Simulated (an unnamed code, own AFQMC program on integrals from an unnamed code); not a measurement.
# CHN (quintet): AFQMC on the coupled-cluster ladder, cc-pVTZ, part 2 of 2

unnamed code, Gaussian basis, and an in-house AFQMC program on its integrals; all values are calculated; cc-pVTZ, frozen cores. Earlier steps stand in the parts before.

## (11) CCSD(T) on UHF

in.yaml reads:

```yaml
crystal:
  periodic: [false, false, false]
  atoms:
    - {symbol: N, position_ang: [0.000000, 0.079164, 0.632274]}
    - {symbol: C, position_ang: [0.000000, -0.149608, -0.623475]}
    - {symbol: H, position_ang: [0.000000, 0.682652, -1.356932]}
basis:
  gaussian: {orbitals: "def2-QZVPP.json"}
magnetization: {spin_polarized: true, initial_magnetization: 4}
correlation: {method: ccsd_t, electrons: outside_noble_gas}
```

Run with:

```sh
$ dft run in.yaml --threads 1 --pin off --events-out ev --progress --plain --max-ram 16896MiB --backend cuda --devices 0, --max-vram 18GiB
```

Output:

```text
Functional definition: HF
  name "HF"
  cite "Fock, Z. Phys. 61, 126 (1930) doi:10.1007/BF01340294"
  parent pbe
  exchange = exact_x
  correlation = 0
881 factors; integrals over basis functions are off by at most 1.0e-3 eV
mean field evaluation 1: about -2520.1589 eV, gradient 1.2e1 eV
mean field evaluation 2: about -2520.1628 eV, gradient 1.2e1 eV
mean field evaluation 4: about -2521.6707 eV, gradient 2.4e0 eV
mean field evaluation 8: about -2521.9579 eV, gradient 3.8e-1 eV
mean field evaluation 16: about -2521.3201 eV, gradient 5.1e0 eV
mean field evaluation 32: about -2519.8598 eV, gradient 3.7e-2 eV
mean field evaluation 64: about -2516.5047 eV, gradient 1.8e1 eV
mean field -2521.96785289 eV, -92.6806091426 hartree, gradient 3.1e-6 eV, S^2 6.017799; 2 other end points of the search recorded, 0 dependent functions left out
determinant -2521.96785289 eV, -92.6806091426 hartree, with singles and doubles -2529.28910005 eV, -92.9496600132 hartree
determinant -2519.85979223 eV, -92.6031393420 hartree, with singles and doubles -2527.37653697 eV, -92.8793746162 hartree
determinant -2519.54455293 eV, -92.5915545116 hartree, with singles and doubles -2527.09211908 eV, -92.8689224517 hartree
2 core orbitals not correlated: weight in the atoms' cores, before any rotation towards them, 1.000 or more for the frozen orbitals, at most 0.000 for the correlated occupied ones
reference -2521.96785289 eV, -92.6806091426 hartree; 7, 3 occupied and 135, 139 virtual orbitals, 881 factors
second order -6.45221783 eV of doubles, -0.00000000 eV of singles
cycle   1  -7.17448906 eV  change   -9.0e-1 eV  update   2.0e-2
cycle   2  -7.19755873 eV  change   -2.3e-2 eV  update   6.7e-3
cycle   3  -7.20232904 eV  change   -4.8e-3 eV  update   3.6e-3
cycle   4  -7.20491767 eV  change   -2.6e-3 eV  update   2.4e-3
cycle   5  -7.20658594 eV  change   -1.7e-3 eV  update   1.8e-3
cycle   6  -7.20737646 eV  change   -7.9e-4 eV  update   1.1e-3
cycle   7  -7.20750709 eV  change   -1.3e-4 eV  update   4.3e-4
cycle   8  -7.20746820 eV  change    3.9e-5 eV  update   1.7e-4
cycle   9  -7.20742621 eV  change    4.2e-5 eV  update   6.3e-5
cycle  10  -7.20743461 eV  change   -8.4e-6 eV  update   2.3e-5
cycle  11  -7.20742765 eV  change    7.0e-6 eV  update   8.7e-6
perturbative correction -0.22509309 eV, -0.0082720186 hartree
Total energy: -2529.40037363 eV, -92.9537492418 hartree
```

It took 5.5 s on 1 × NVIDIA H100 80GB HBM3 with 1 thread of AMD EPYC 7R13 (Zen 3), shared host; peak host memory 1.6 GiB.

From the report: ⟨S²⟩ of the determinant 6.018 (pure quintet: 6.00); correlation -7.4325 eV; T1 0.021; largest double amplitude 0.02.

## (12) Phaseless AFQMC, CISD trial on UHF


Run with:

```sh
$ afqmc ham --method phaseless --trial cisd --walkers 1200 --populations 20 --least-time 60 --time-step 0.005 --steps-per-block 50 --equilibration-blocks 28 --max-blocks 4000 --target-error 0.00019 --factor-cut 1e-05 --start spin_pure --seed 3141 --release-times 0.24,0.51,0.99,1.62,2.4 --release-step 0.03 --release-every 3 --taylor-order 6
```

Output:

```text
orbitals 72  electrons 7 3  factors 435 of 435
reference energy -92.67257242 Eh
CCSD correlation -0.24990697 Eh in 14 cycles, weight of the determinant in the CISD state 0.9148
energy of the start -92.922030 Eh
 block  time / (1/Eh)  mean weight  energy / Eh
     1     0.250  0.9992  -92.921885
     2     0.500  0.9993  -92.924876
     3     0.750  1.0001  -92.926635
     4     1.000  0.9994  -92.927802
     5     1.250  0.9999  -92.928817
     6     1.500  0.9999  -92.929748
     7     1.750  1.0003  -92.930706
     8     2.000  1.0002  -92.930786
     9     2.250  1.0002  -92.929886
    10     2.500  1.0006  -92.931155
    11     2.750  0.9995  -92.930700
    12     3.000  0.9996  -92.930068
    13     3.250  1.0002  -92.930081
    14     3.500  0.9998  -92.930114
    15     3.750  0.9994  -92.930402
    16     4.000  1.0003  -92.930842
    17     4.250  0.9998  -92.932045
    18     4.500  1.0003  -92.931245
    19     4.750  1.0000  -92.930508
    20     5.000  0.9999  -92.930249
    21     5.250  1.0000  -92.930344
    22     5.500  1.0001  -92.930197
    23     5.750  0.9991  -92.930885
    24     6.000  1.0003  -92.929564
    25     6.250  1.0004  -92.930345
    26     6.500  1.0004  -92.928779
    27     6.750  0.9995  -92.930121
    28     7.000  1.0002  -92.929690
    29     7.250  1.0007  -92.930128
    30     7.500  1.0006  -92.930160
    31     7.750  1.0000  -92.930371
    32     8.000  1.0004  -92.929625
    33     8.250  1.0003  -92.930697
    34     8.500  1.0002  -92.930516
    35     8.750  1.0000  -92.931133
    36     9.000  1.0005  -92.931333
    37     9.250  1.0002  -92.931637
    38     9.500  0.9996  -92.930327
    39     9.750  1.0004  -92.929901
    40    10.000  0.9996  -92.929145
    41    10.250  0.9999  -92.929675
    42    10.500  0.9998  -92.929523
    43    10.750  1.0004  -92.930365
    44    11.000  1.0002  -92.930436
    45    11.250  0.9996  -92.930534
    46    11.500  0.9996  -92.929737
    47    11.750  1.0004  -92.931257
    48    12.000  0.9993  -92.930591
    49    12.250  1.0002  -92.929856
    50    12.500  1.0003  -92.930838
    51    12.750  0.9998  -92.930194
    52    13.000  1.0004  -92.930764
    53    13.250  0.9991  -92.930043
    54    13.500  1.0005  -92.930390
    55    13.750  1.0004  -92.930660
    56    14.000  0.9998  -92.929936
    57    14.250  0.9997  -92.930570
    58    14.500  1.0000  -92.929771
    59    14.750  1.0000  -92.930902
    60    15.000  1.0000  -92.930454
    61    15.250  1.0001  -92.930215
    62    15.500  1.0003  -92.929317
    63    15.750  0.9992  -92.930307
    64    16.000  1.0006  -92.929886
    65    16.250  1.0000  -92.929512
    66    16.500  1.0002  -92.930637
    67    16.750  1.0001  -92.930262
    68    17.000  1.0000  -92.930290
    69    17.250  1.0002  -92.930606
    70    17.500  0.9997  -92.930419
    71    17.750  0.9994  -92.929931
    72    18.000  0.9995  -92.930088
    73    18.250  1.0003  -92.930743
    74    18.500  1.0006  -92.930125
    75    18.750  1.0001  -92.930627
    76    19.000  0.9997  -92.930182
    77    19.250  1.0002  -92.930292
    78    19.500  1.0002  -92.930487
error from the spread of 20 populations
released: time / (1/Eh)  energy / Eh  error  mean overlap
  0.24  -92.930243  0.000104  1.0016
  0.51  -92.930534  0.000117  0.9998
  0.99  -92.930638  0.000150  0.9921
  1.62  -92.930722  0.000162  0.9888
  2.40  -92.930614  0.000228  0.9879
energy -92.930308 +/- 0.000145 Eh
```

Hardware: 1 × NVIDIA H100 80GB HBM3 with 2 threads of AMD EPYC 7R13 (Zen 3), shared host.

Energy -2528.7625 ± 0.0039 eV. Caveats: constraint bias not in the error.

## (13) AFQMC on the ladder

On the UHF determinant, counted from CCSDT(Q) (a yardstick, not exact):

| level | energy (eV) | from CCSDT(Q) (meV) | statistical error (meV) |
| --- | --- | --- | --- |
| HF | -2521.7492 | +7025.2 |  |
| MP2 | -2527.7286 | +1045.8 |  |
| CCSD | -2528.5495 | +224.9 |  |
| CCSD(T) | -2528.7443 | +30.1 |  |
| CCSDT(Q) | -2528.7744 | 0.0 |  |
| Phaseless AFQMC, CISD trial, step 0.005, 1200 walkers | -2528.7625 | +11.9 | 3.9 |

The functionals' totals stand on their own zeros and serve differences with other points: PBE -2530.515 eV; r2SCAN -2532.648 eV; PBE0 -2530.970 eV; B3LYP -2533.861 eV; wB97M-V -2532.832 eV; B2PLYP -2531.755 eV.

## (14) What came out

This closing draws on all 2 parts.

| quantity | value |
| --- | --- |
| CCSD(T) on UHF from CCSDT(Q) | +30.1 meV |
| Phaseless AFQMC, CISD trial on UHF from CCSDT(Q) | +11.9 ± 3.9 meV |

On UHF the phaseless walk with the CISD trial lies +11.9 meV from CCSDT(Q), 3 times its error bar. Error bars are statistical and leave out the constraint, the time step and what remains of the start.
